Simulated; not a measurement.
B20 (FeSi-type) RuSi was calculated with PBE+SOC (PAW).

Numerical settings: plane-wave cutoff 520 eV, 8×8×8 k mesh, Fermi–Dirac smearing 0.01 eV, PAW data made under PBE.

Cell (measured lattice):

```cif
data_Ru4Si4
_chemical_formula_sum 'Si4 Ru4'
_space_group_name_H-M_alt 'P213'
_space_group_IT_number 198
_space_group_name_Hall 'P 2ac 2ab 3'
_cell_length_a 4.70590
_cell_length_b 4.70590
_cell_length_c 4.70590
_cell_angle_alpha 90.000
_cell_angle_beta 90.000
_cell_angle_gamma 90.000
loop_
_atom_site_label
_atom_site_type_symbol
_atom_site_symmetry_multiplicity
_atom_site_Wyckoff_symbol
_atom_site_fract_x
_atom_site_fract_y
_atom_site_fract_z
_atom_site_occupancy
Si1 Si 4 a 0.83788 0.83788 0.83788 1
Ru1 Ru 4 a 0.13013 0.13013 0.13013 1
```

Task: Estimate the band gap, smallest direct gap on the k points sampled and direct gap at Γ that the calculation returns.

Result: 
- band gap: 0.16 eV (indirect)
- smallest direct gap on the k points sampled: 0.26 eV
- direct gap at Γ: 1.28 eV

Measured, for comparison: band gap 0.28 ± 0.03 eV (temperature not stated, not corrected to a static lattice, resistivity; middle of the range; as tabulated in Tomczak (2018), arXiv:1802.07220).

Note: cell and atoms aren't relaxed at this level (largest force component 0.03 eV/Å, pressure 4.5 GPa).

It cost about 12 core-minutes (a rough figure) of CPU time.
